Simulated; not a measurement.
## Property card for CeO$_{2}$

CeO₂:
Space group Fm-3m (No. 225); a = b = c = 5.3587 Å, α = β = γ = 90.00°

```csv
atom,site,symmetry,x,y,z
Ce,4a,m-3m,0.0000,0.0000,0.0000
O,8c,-43m,0.2500,0.2500,0.2500
```
(The calculation used a cell of 3 atoms; values per cell refer to that cell.)

Space group Fm-3m (No. 225), fluorite; conventional cell a = 5.3587 Å, b = 5.3587 Å, c = 5.3587 Å, α = 90.00°, β = 90.00°, γ = 90.00°.

Method: LDA (plane waves, PAW). The cell and atoms are relaxed at this level. Other levels are named where they apply.

Cell and energy:

```yaml
volume_per_atom: 12.82 Å³
density: 7.43 g/cm³
Formation energy from the elements (no fitted shifts): -3.58 eV/atom
```

Electronic structure:

```yaml
band_gap: 2.02 eV (indirect)
valence_band_maximum: on the K–Γ line, 28 % of the way from K
conduction_band_minimum: at L (4 equivalent valleys)
smallest_direct_gap_on_the_standard_path: 2.12 eV
electron_effective_mass: 1.2, 10, 10 mₑ (principal values)
Weight of the conduction-edge state by species (Voronoi cells): Ce 93 %, O 7 %
hole_effective_mass: 1.1, 1.2, 1.9 mₑ (principal values)
Weight of the valence-edge state by species (Voronoi cells): O 85 %, Ce 15 %
```

Mechanics:

```yaml
Bulk modulus (Birch–Murnaghan fit): 206 GPa
Pressure derivative B′: 4.4
Elastic constants (relaxed ions, GPa): C11 = 377, C12 = 121, C44 = 67.9
mechanical_stability: stable (all eigenvalues of C positive)
hill_bulk_and_shear_moduli: 206 and 87.9 GPa
Young's modulus: 231 GPa
Poisson's ratio: 0.31
debye_temperature_from_the_elastic_constants: 490 K
```

Dielectric response:

```yaml
Electronic dielectric constant ε∞ (DFPT): 7.72
Static dielectric constant ε0 (ions relaxed, cell fixed): 26.7
Born charges (a third of the trace): Ce +5.77, O -2.88 e
```

Phonons:

```yaml
Highest zone-centre frequency (without LO–TO term): 447 cm⁻¹
zone_centre_stability: no imaginary mode at Γ
dynamical_stability_on_the_path: stable (no imaginary branch)
zero_point_energy: 57.7 meV/atom
Vibrational entropy at 300 K: 20.6 J/(K·mol of atoms)
```

Measured values beside these (the calculation is for a static lattice, so differences also hold thermal and zero-point effects unless the basis says static lattice):

```tsv
quantity	measured	LDA	basis and source
a (Å)	5.391	5.359	0 K or low temperature; 0 K; extrapolated to 0 K; as given in arXiv:2411.06536
B₀ (GPa)	220	206	room temperature; as given in High Pressure Brillouin Spectroscopy and X-ray Diffraction of Cerium Dioxide, PMC8269805
ε∞	5.31	7.72	temperature not stated; as given in Toward a consistent prediction of defect chemistry in CeO2 (PMC9835833)
C11 (GPa)	403	377	temperature not stated; as given in Atomistic and experimental study on thermal conductivity of bulk and porous cerium dioxide (PMC6474893)
C12 (GPa)	105	121	temperature not stated; as given in Atomistic and experimental study on thermal conductivity of bulk and porous cerium dioxide (PMC6474893)
C44 (GPa)	60.0	67.9	temperature not stated; as given in Atomistic and experimental study on thermal conductivity of bulk and porous cerium dioxide (PMC6474893)
ΔH_f (eV/atom)	-3.76	-3.58	room temperature; 298 K; as given in CRC Handbook of Chemistry and Physics, Standard Thermodynamic Properties of Chemical Substances
```

The cell was relaxed with LDA under the symmetry of its start. No spin polarisation was allowed. The 4f shell is in the valence. No Hubbard U is applied. The references are the lowest solids computed at this level, not always the standard phases (solids in place of the gases). Spin–orbit coupling is left out wherever it is not named.

Potentials: the later of the program's two PAW sets.
